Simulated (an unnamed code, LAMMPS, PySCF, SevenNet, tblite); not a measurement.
## Diamond, lattice parameter a

Reference value: 3.553 Å (measured, static lattice: zero-point anharmonic expansion removed, our sources range from 3.543 to 3.555; as tabulated in Mejia-Rodriguez and Trickey (2018), arXiv:1807.09216).

**Question.** What do ReaxFF cho, GFN2-xTB, SevenNet-l3i5, LDA, PBE, PBE-D3(BJ), r²SCAN0, MP2, CCSD give, and how far is each from the reference?

**Answer.** 
```json
[
 {"level (code)": "ReaxFF cho (LAMMPS)", "value (Å)": "3.619", "error (%)": "+1.86"},
 {"level (code)": "GFN2-xTB (tblite)", "value (Å)": "3.539", "error (%)": "-0.39"},
 {"level (code)": "SevenNet-l3i5", "value (Å)": "3.571", "error (%)": "+0.51"},
 {"level (code)": "LDA (unnamed code)", "value (Å)": "3.532", "error (%)": "-0.59"},
 {"level (code)": "PBE (unnamed code)", "value (Å)": "3.572", "error (%)": "+0.53"},
 {"level (code)": "PBE-D3(BJ) (unnamed code)", "value (Å)": "3.557", "error (%)": "+0.11"},
 {"level (code)": "r²SCAN0 (unnamed code)", "value (Å)": "3.540", "error (%)": "-0.37"},
 {"level (code)": "MP2 (PySCF)", "value (Å)": "3.534 ± 0.02", "error (%)": "-0.53"},
 {"level (code)": "CCSD (PySCF)", "value (Å)": "3.539 ± 0.02", "error (%)": "-0.39"}
]
```

Once the reference is moved by up to 0.28 % (a margin picked here for doubts on the reference and the settings) and values within 0.10 % count as equal, the nearest can be PBE-D3(BJ) (+0.11 %), r²SCAN0 (-0.37 %), GFN2-xTB (-0.39 %), CCSD (-0.39 %), SevenNet-l3i5 (+0.51 %) or PBE (+0.53 %). This leaves out the ± of the computed values: within its ± 0.02 Å, MP2 (-0.53 %) can be the nearest too. Of all the levels here, ReaxFF cho (+1.86 %) misses by most. Within 1 %: GFN2-xTB, SevenNet-l3i5, LDA, PBE, PBE-D3(BJ), r²SCAN0, MP2, CCSD.

A ± on a computed value is a rough bar: the spread of its extrapolation, a floor set from checks against published values, or a statistical error. GFN2-xTB: the method was fitted mainly to molecules. GFN2-xTB: the run uses a supercell at the zone centre in place of a k mesh. K meshes differ between the levels. The unnamed code's density-functional and Hartree–Fock values are scalar-relativistic unless marked +SOC, with PAW data made under PBE.

Empirical potentials (ReaxFF cho) are fitted to chosen data: where that held the value shown, agreement is built in, and what lay outside the fit can be far off. Machine-learned potentials (SevenNet-l3i5) are trained on DFT data: a solid inside that data is no test of them.

Differences are worked out from the printed values.

The unnamed code is an electronic-structure program.
